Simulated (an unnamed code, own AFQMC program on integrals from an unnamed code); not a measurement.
**AlBH₃ (doublet): AFQMC on the coupled-cluster ladder at distance B1–Al2 = 3.266 Å, cc-pVDZ**

Aim: compute AlBH₃ (doublet) with auxiliary-field quantum Monte Carlo on the same integrals as coupled cluster, and set the energies side by side.

The runs use the unnamed code, Gaussian basis, and an in-house AFQMC program on its integrals; all values are calculated; cc-pVDZ, frozen cores.

The runs, in order: PBE (unrestricted); r2SCAN (unrestricted); PBE0 (unrestricted); B3LYP (unrestricted); wB97M-V (unrestricted); B2PLYP (unrestricted); CCSD(T) on UHF; CCSDT(Q) on UHF; Phaseless AFQMC, single-determinant trial on UHF; CCSD(T) on ROHF; CCSDT(Q) on ROHF; Phaseless AFQMC, CISD trial on ROHF.

3 further runs of the same task are left out: 3 that didn't finish.

### Step 1. The geometry

The geometry derives from a PBE0/def2-TZVP stationary point (not a proven minimum). One bond is set to the value named and the two fragments are kept rigid.

5 atoms, charge 0, spin multiplicity 2.

Atoms are counted from 1 here; the program's logs count them from 0.

Bond lengths: B1–H3 1.197 Å, B1–H4 1.197 Å, Al2–H5 1.587 Å. Angles: H3–B1–H4 121.4°.

### Step 2. PBE (unrestricted)

in.yaml

```yaml
crystal:
  periodic: [false, false, false]
  atoms:
    - {symbol: B, position_ang: [0.000000, 0.000000, 2.249899]}
    - {symbol: Al, position_ang: [0.000000, 0.000000, -1.016101]}
    - {symbol: H, position_ang: [0.000000, 1.043975, 2.835313]}
    - {symbol: H, position_ang: [0.000000, -1.043975, 2.835313]}
    - {symbol: H, position_ang: [0.000000, 0.000000, -2.602687]}
basis:
  gaussian: {orbitals: cc-pVDZ}
magnetization: {spin_polarized: true, initial_magnetization: 1}
hamiltonian: {xc: {name: PBE}}
output: {orbitals: {seedname: orbitals}}
```

On the command line:

```console
> dft run in.yaml --threads 1 --pin off --events-out ev --progress --plain --max-ram 1382MiB
```

The log of the run:

```text
Functional definition: PBE
  name "PBE"
  cite "Perdew, Burke & Ernzerhof, Phys. Rev. Lett. 77, 3865 (1996) doi:10.1103/PhysRevLett.77.3865"
  parent pbe
  parameter kappa = 0.804
  parameter beta = 0.06672455060314922
  exchange = pbe_x(kappa = kappa, mu = beta*pi^2/3)
  correlation = pbe_c(beta = beta)
581 factors; their error is unknown
mean field evaluation 1: about -7302.1562 eV, gradient 2.9e1 eV
mean field evaluation 2: about -7181.9233 eV, gradient 6.0e1 eV
mean field evaluation 4: about -7308.9445 eV, gradient 1.3e1 eV
mean field evaluation 8: about -7311.6830 eV, gradient 4.9e-2 eV
mean field evaluation 16: about -7311.6515 eV, gradient 1.0e-3 eV
mean field evaluation 32: about -7311.7435 eV, gradient 4.7e-5 eV
mean field evaluation 64: about -7311.7356 eV, gradient 3.3e-3 eV
mean field evaluation 96: about -7310.6775 eV, gradient 4.2e0 eV
mean field evaluation 128: about -7311.5521 eV, gradient 7.4e-1 eV
mean field -7311.74346354 eV, -268.7016162075 hartree, gradient 6.3e-6 eV, S^2 0.786616; 15 other end points of the search recorded, 0 dependent functions left out
reference -7311.74350365 eV, -268.7016176815 hartree; 11, 10 occupied and 36, 37 virtual orbitals, 581 factors
Total energy: -7311.74350365 eV, -268.7016176815 hartree
```

Run time: 12 s. Hardware: 1 thread of Arm Neoverse V1, shared host.

From the report: ⟨S²⟩ of the determinant 0.787 (pure doublet: 0.75).

### Step 3. r2SCAN (unrestricted)

in.yaml: that of step 2 with these lines changed.

```diff
@@ -11,3 +11,2 @@
 magnetization: {spin_polarized: true, initial_magnetization: 1}
-hamiltonian: {xc: {name: PBE}}
-output: {orbitals: {seedname: orbitals}}
+hamiltonian: {xc: {name: r2SCAN}}
```

Launched as before.

The log of the run (excerpt; [...] marks lines left out):

```text
Functional definition: r2SCAN
  name "r2SCAN"
  cite "Furness, Kaplan, Ning, Perdew & Sun, J. Phys. Chem. Lett. 11, 8208 (2020) doi:10.1021/acs.jpclett.0c02405"
  cite "Furness, Kaplan, Ning, Perdew & Sun, J. Phys. Chem. Lett. 11, 9248 (2020) doi:10.1021/acs.jpclett.0c03077"
  parent r2scan
[...]
581 factors; their error is unknown
[...]
mean field -7315.52292438 eV, -268.8405088314 hartree, gradient 1.2e-5 eV, S^2 0.859467; 15 other end points of the search recorded, 0 dependent functions left out
reference -7315.52293946 eV, -268.8405093855 hartree; 11, 10 occupied and 36, 37 virtual orbitals, 581 factors
Total energy: -7315.52293946 eV, -268.8405093855 hartree
```

It took 29 s on 1 thread of Arm Neoverse V1, shared host.

From the report: ⟨S²⟩ of the determinant 0.859 (pure doublet: 0.75).

### Step 4. PBE0 (unrestricted)

in.yaml: that of step 3 with these lines changed.

```diff
@@ -11,2 +11,3 @@
 magnetization: {spin_polarized: true, initial_magnetization: 1}
-hamiltonian: {xc: {name: r2SCAN}}
+hamiltonian: {xc: {name: PBE0}}
+output: {orbitals: {seedname: orbitals}}
```

Launched as before.

The log of the run (excerpt; [...] marks lines left out):

```text
Functional definition: PBE0
  name "PBE0"
  cite "Adamo & Barone, J. Chem. Phys. 110, 6158 (1999) doi:10.1063/1.478522"
  cite "Perdew, Burke & Ernzerhof, Phys. Rev. Lett. 77, 3865 (1996) doi:10.1103/PhysRevLett.77.3865"
  parent pbe
[...]
443 factors; integrals over basis functions are off by at most 1.1e-3 eV
[...]
mean field -7312.71635602 eV, -268.7373693467 hartree, gradient 1.2e-6 eV, S^2 0.756923; 3 other end points of the search recorded, 0 dependent functions left out
reference -7312.71638564 eV, -268.7373704351 hartree; 11, 10 occupied and 36, 37 virtual orbitals, 443 factors
Total energy: -7312.71638564 eV, -268.7373704351 hartree
```

It took 3.8 s on 1 thread of Arm Neoverse V1, shared host.

From the report: ⟨S²⟩ of the determinant 0.757 (pure doublet: 0.75).

### Step 5. B3LYP (unrestricted)

in.yaml: that of step 4 with these lines changed.

```diff
@@ -11,3 +11,2 @@
 magnetization: {spin_polarized: true, initial_magnetization: 1}
-hamiltonian: {xc: {name: PBE0}}
-output: {orbitals: {seedname: orbitals}}
+hamiltonian: {xc: {name: B3LYP}}
```

Same command.

The log of the run (excerpt; [...] marks lines left out):

```text
Functional definition: B3LYP
  name "B3LYP"
  cite "Stephens, Devlin, Chabalowski & Frisch, J. Phys. Chem. 98, 11623 (1994) doi:10.1021/j100096a001"
  cite "Becke, Phys. Rev. A 38, 3098 (1988) doi:10.1103/PhysRevA.38.3098"
  cite "Lee, Yang & Parr, Phys. Rev. B 37, 785 (1988) doi:10.1103/PhysRevB.37.785"
  cite "Vosko, Wilk & Nusair, Can. J. Phys. 58, 1200 (1980) doi:10.1139/p80-159"
[...]
443 factors; integrals over basis functions are off by at most 1.1e-3 eV
[...]
mean field -7317.91670951 eV, -268.9284788126 hartree, gradient 3.1e-6 eV, S^2 0.755505; 6 other end points of the search recorded, 0 dependent functions left out
reference -7317.91695517 eV, -268.9284878402 hartree; 11, 10 occupied and 36, 37 virtual orbitals, 443 factors
Total energy: -7317.91695517 eV, -268.9284878402 hartree
```

Run time: 3.9 s. Hardware: 1 thread of Arm Neoverse V1, shared host.

From the report: ⟨S²⟩ of the determinant 0.756 (pure doublet: 0.75).

### Step 6. wB97M-V (unrestricted)

in.yaml: that of step 5 with these lines changed.

```diff
@@ -11,2 +11,3 @@
 magnetization: {spin_polarized: true, initial_magnetization: 1}
-hamiltonian: {xc: {name: B3LYP}}
+hamiltonian: {xc: {name: wB97M-V}}
+output: {orbitals: {seedname: orbitals}}
```

Same command.

The log of the run (excerpt; [...] marks lines left out):

```text
Functional definition: wB97M-V
  name "wB97M-V"
  cite "Mardirossian & Head-Gordon, J. Chem. Phys. 144, 214110 (2016) doi:10.1063/1.4952647"
  cite "Becke, J. Chem. Phys. 107, 8554 (1997) doi:10.1063/1.475007"
  cite "Vydrov & Van Voorhis, J. Chem. Phys. 133, 244103 (2010) doi:10.1063/1.3521275"
  # Of w^i u^j: cxij and so on, Table III.
[...]
  gx(w, u) = 1 - cx + cx01*u + cx10*w
  gss(w, u) = css00 + css04*u^4 + css10*w + css20*w^2 + css43*w^4*u^3
  gos(w, u) = cos00 + cos10*w + (cos20 + cos21*u)*w^2 + (cos60 + cos61*u)*w^6
[...]
      + integral(e_c_pw_mod_opposite_spin*gos(b97_w_opposite, b97_u_opposite)) + vv10(b, c)
443 factors; integrals over basis functions are off by at most 1.1e-3 eV
172 factors; integrals over basis functions are off by at most 1.9e-5 eV
[...]
mean field -7315.80913211 eV, -268.8510267717 hartree, gradient 1.5e-5 eV, S^2 0.753435; 4 other end points of the search recorded, 0 dependent functions left out
reference -7315.80917890 eV, -268.8510284910 hartree; 11, 10 occupied and 36, 37 virtual orbitals, 443 factors
Total energy: -7315.80917890 eV, -268.8510284910 hartree
```

It took 8.5 s on 1 thread of Arm Neoverse V1, shared host.

From the report: ⟨S²⟩ of the determinant 0.753 (pure doublet: 0.75).

### Step 7. B2PLYP (unrestricted)

in.yaml: that of step 6 with these lines changed.

```diff
@@ -11,3 +11,3 @@
 magnetization: {spin_polarized: true, initial_magnetization: 1}
-hamiltonian: {xc: {name: wB97M-V}}
-output: {orbitals: {seedname: orbitals}}
+hamiltonian: {xc: {name: B2PLYP}}
+correlation: {electrons: outside_noble_gas}
```

The command is unchanged.

The log of the run (excerpt; [...] marks lines left out):

```text
Functional definition: B2PLYP
  name "B2PLYP"
  cite "Grimme, J. Chem. Phys. 124, 034108 (2006) doi:10.1063/1.2148954"
  cite "Becke, Phys. Rev. A 38, 3098 (1988) doi:10.1103/PhysRevA.38.3098"
  cite "Lee, Yang & Parr, Phys. Rev. B 37, 785 (1988) doi:10.1103/PhysRevB.37.785"
[...]
443 factors; integrals over basis functions are off by at most 1.1e-3 eV
[...]
mean field -7311.62405197 eV, -268.6972279133 hartree, gradient 8.1e-6 eV, S^2 0.759634; 6 other end points of the search recorded, 0 dependent functions left out
6 core orbitals not correlated: weight in the atoms' cores, before any rotation towards them, 1.000 or more for the frozen orbitals, at most 0.000 for the correlated occupied ones
reference -7311.62420851 eV, -268.6972336659 hartree; 5, 4 occupied and 36, 37 virtual orbitals, 443 factors
second order -4.26354704 eV of doubles, -0.00000000 eV of singles
Total energy: -7312.77536621 eV, -268.7395379311 hartree
```

Run time: 4.5 s. Hardware: 1 thread of Arm Neoverse V1, shared host.

From the report: ⟨S²⟩ of the determinant 0.760 (pure doublet: 0.75).

### Step 8. CCSD(T) on UHF

in.yaml: that of step 7 with these lines changed.

```diff
@@ -11,3 +11,2 @@
 magnetization: {spin_polarized: true, initial_magnetization: 1}
-hamiltonian: {xc: {name: B2PLYP}}
-correlation: {electrons: outside_noble_gas}
+correlation: {method: ccsd_t, electrons: outside_noble_gas, hamiltonian_folder: ham}
```

Launched as before.

The log of the run (excerpt; [...] marks lines left out):

```text
Functional definition: HF
  name "HF"
  cite "Fock, Z. Phys. 61, 126 (1930) doi:10.1007/BF01340294"
  parent pbe
[...]
443 factors; integrals over basis functions are off by at most 1.1e-3 eV
[...]
mean field -7297.97212062 eV, -268.1955286895 hartree, gradient 2.0e-7 eV, S^2 1.055186; 30 other end points of the search recorded, 0 dependent functions left out
determinant -7297.97212062 eV, -268.1955286895 hartree, with singles and doubles -7302.38536115 eV, -268.3577122878 hartree
determinant -7297.95316723 eV, -268.1948321654 hartree, with singles and doubles -7302.39630993 eV, -268.3581146480 hartree
determinant -7297.45353120 eV, -268.1764708800 hartree, with singles and doubles -7301.55135249 eV, -268.3270630347 hartree
determinant -7297.37501907 eV, -268.1735856124 hartree, with singles and doubles -7301.39817069 eV, -268.3214337074 hartree
[...]
determinant -7294.74643699 eV, -268.0769870026 hartree, with singles and doubles -7298.97981118 eV, -268.2325606346 hartree
determinant -7297.97212062 eV, -268.1955286895 hartree, with singles and doubles -7302.40915291 eV, -268.3585866188 hartree
determinant -7297.95316723 eV, -268.1948321654 hartree, with singles and doubles -7302.41045911 eV, -268.3586346206 hartree
[...]
6 core orbitals not correlated: weight in the atoms' cores, before any rotation towards them, 1.000 or more for the frozen orbitals, at most 0.000 for the correlated occupied ones
reference -7297.95316727 eV, -268.1948321670 hartree; 5, 4 occupied and 36, 37 virtual orbitals, 443 factors
second order -3.16908084 eV of doubles, -0.00000000 eV of singles
cycle   1  -4.45733642 eV  change   -4.5e-5 eV  update   4.5e-5
[...]
cycle   6  -4.45728216 eV  change    4.7e-6 eV  update   2.3e-6
perturbative correction -0.08057352 eV, -0.0029610223 hartree
Total energy: -7302.49102296 eV, -268.3615952876 hartree
```

It took 13 s on 1 thread of Arm Neoverse V1, shared host.

From the report: ⟨S²⟩ of the determinant 1.019 (pure doublet: 0.75); correlation -4.5379 eV; T1 0.083; largest double amplitude 0.10.

This run also writes the integrals to the folder ham.

### Step 9. CCSDT(Q) on UHF

in.yaml: that of step 8 with these lines changed.

```diff
@@ -11,2 +11,2 @@
 magnetization: {spin_polarized: true, initial_magnetization: 1}
-correlation: {method: ccsd_t, electrons: outside_noble_gas, hamiltonian_folder: ham}
+correlation: {method: ccsdt_q, electrons: outside_noble_gas}
```

The command is unchanged.

The log of the run (excerpt; [...] marks lines left out):

```text
Functional definition: HF
  name "HF"
  cite "Fock, Z. Phys. 61, 126 (1930) doi:10.1007/BF01340294"
  parent pbe
[...]
863 factors; integrals over basis functions are off by at most 1.8e-7 eV
[...]
mean field -7297.97214216 eV, -268.1955294812 hartree, gradient 3.1e-6 eV, S^2 1.055193; 29 other end points of the search recorded, 0 dependent functions left out
determinant -7297.97214216 eV, -268.1955294812 hartree, with singles and doubles -7302.38538042 eV, -268.3577129958 hartree
determinant -7297.45355370 eV, -268.1764717069 hartree, with singles and doubles -7301.55135493 eV, -268.3270631243 hartree
determinant -7297.37504036 eV, -268.1735863949 hartree, with singles and doubles -7301.39817086 eV, -268.3214337135 hartree
determinant -7297.18156766 eV, -268.1664764041 hartree, with singles and doubles -7301.78218304 eV, -268.3355459012 hartree
[...]
determinant -7297.90692302 eV, -268.1931327221 hartree, with singles and doubles -7302.41533198 eV, -268.3588136955 hartree
determinant -7297.97214216 eV, -268.1955294812 hartree, with singles and doubles -7302.40917178 eV, -268.3585873122 hartree
determinant -7297.90692302 eV, -268.1931327221 hartree, with singles and doubles -7302.41530545 eV, -268.3588127203 hartree
6 core orbitals not correlated: weight in the atoms' cores, before any rotation towards them, 1.000 or more for the frozen orbitals, at most 0.000 for the correlated occupied ones
reference -7297.90692302 eV, -268.1931327221 hartree; 5, 4 occupied and 36, 37 virtual orbitals, 863 factors
second order -3.35985340 eV of doubles, -0.00000000 eV of singles
cycle   1  -4.14158829 eV  change   -7.8e-1 eV  update   8.3e-2
[...]
cycle  20  -4.61115776 eV  change   -8.1e-7 eV  update   5.2e-7
perturbative correction -0.00301434 eV, -0.0001107748 hartree
Total energy: -7302.52109512 eV, -268.3627004191 hartree
```

It took 47 s on 1 thread of Arm Neoverse V1, shared host; peak memory 0.41 GiB.

From the report: ⟨S²⟩ of the determinant 0.765 (pure doublet: 0.75); correlation -4.6142 eV; T1 0.013; largest double amplitude 0.10.

(Continued in part 2 of 2.)
